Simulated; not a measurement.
Problem. BaTiO3 (cubic perovskite, Pm-3m) is relaxed with the unnamed program at the LDA level (PAW). What lattice parameters of the conventional cell result?

Solution. a = 3.935 Å.

Problem. Is it a metal or does it have a gap at this level?

Solution. A gap of 1.83 eV, indirect.

Measured, for comparison: gap (eV) 3.20 [temperature not stated; as given in Yu-ichiro Matsushita, Kazuma Nakamura, Atsushi Oshiyama, Physical Review B (2011), arXiv:1104.2769] against 1.83 (no spin–orbit coupling); a (Å) 4.001 [high temperature; as given in Yubo Zhang, Jianwei Sun, John P. Perdew et al., Physical review. B. (2017), arXiv:1702.04817] against 3.935. The calculation is for a static lattice.

This is a known high-temperature phase of the composition, computed here at zero pressure and temperature. Symmetry was held in the LDA relaxation. At this level the phase is dynamically unstable (imaginary phonons). The run is not spin-polarised. Scalar-relativistic: spin–orbit coupling is off unless named, which matters more the heavier the elements.

Potentials: the earlier of the program's two PAW sets. The files were generated under PBE; for other functionals the program regenerates the frozen cores, and for LDA and PBEsol the local potential too.
